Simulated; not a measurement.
## Surface energy of some fcc solids

Method: r²SCAN (plane waves, PAW). References are experimental estimates, extrapolated to 0 K from surface tensions of the liquid metals; they belong to no single facet. The r²SCAN values are averages over low-index facets, taken as unreconstructed slabs.

Values in J/m².

| solid | reference | r²SCAN | error (%) |
|---|---|---|---|
| fcc Pd (average) | 2 | ? | ? |
| fcc Ag (average) | 1.25 | 1.00 | -20 |
| fcc Au (average) | 1.5 | 1.02 | -32 |
| fcc Pt (average) | 2.49 | 1.96 | -21 |
| fcc Cu (average) | 1.83 | 1.72 | -6.0 |
| fcc Ir (average) | 3 | 2.96 | -1.3 |
| fcc Al (average) | 1.14 | 1.05 | -7.9 |
| fcc Rh (average) | 2.7 | 2.53 | -6.3 |

Q: Estimate the withheld r²SCAN value.

A: The errors of the other rows run from -32 % to -1.3 %, with a median of -7.9 %; carried to the reference 2.00 it gives 1.84 J/m². The run gives 1.71 J/m² (-14.5 %); the row was picked among those where that median comes within half of the row's own error. Over these 8 values the mean error is -13.7 %, the mean absolute error 13.7 % (median 11.2 %), and the worst case fcc Au (average) at -32 %; the value is too low in 8 of 8 cases.

The extrapolation from the liquid makes these references uncertain, so the differences aren't the functional's error alone.

Spin–orbit coupling is left out, also for the solids with elements from indium on (fcc Au, fcc Pt, fcc Ir); its size isn't shown.

Differences are worked out from the printed values.

Each level is taken at its own relaxed cell. The program's density-functional and Hartree–Fock values are scalar-relativistic unless marked +SOC, with PAW data made under PBE.

Not in this set, of the fcc solids with a reference value in our tables and a result at some level: 3 for a reference of another kind, counted apart (fcc Ca, fcc Ni, fcc Sr); 1 for sources at odds (fcc Pb). These can be a level's worst cases. Values held back for tests aren't counted. Layered and molecular crystals are counted apart. The metals Ce to Yb are counted apart.

References as tabulated in Patra et al. (2017), arXiv:1702.08515; Mehl and Papaconstantopoulos (1996), arXiv:mtrl-th/9602003.
